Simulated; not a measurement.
A calculation on 1T (CdI2-type) HfSe2 returned lattice constant a 3.701 Å, lattice parameter c 6.202 Å.

For reference: lattice constant a 3.748 Å (measured, temperature not stated, no zero-point or thermal correction; as tabulated in Björkman (2014), arXiv:1406.2436); lattice parameter c 6.153 Å (measured, temperature not stated, zero-point anharmonic expansion removed (computed with revB86b-DF2); no thermal correction; as tabulated in Björkman (2014), arXiv:1406.2436).

Task: Which level of theory produced these numbers?
A. r²SCAN
B. PBE0
C. PBEsol+SOC
D. PBE+SOC

Result: C, PBEsol+SOC

The others give: PBE0 3.770 Å, 6.830 Å; PBE+SOC 3.770 Å, 7.023 Å; r²SCAN 3.773 Å, 6.459 Å.

Unless a cell is named, each level is at its own relaxed cell (PBE+SOC 28.82, PBE0 28.02, PBEsol+SOC 24.53, r²SCAN 26.54 Å³/atom).

Caveats: for a layered or molecular solid the relaxed cell lies over 5 % above the published volume, where the minimum can be shallow (PBE0, PBE+SOC, r²SCAN); the cell comes from a level without a dispersion term, which matters for the spacing of layers, chains or molecules (PBE0, PBE+SOC, r²SCAN, PBEsol+SOC). The program's density-functional and Hartree–Fock values are scalar-relativistic unless marked +SOC, with PAW data made under PBE.
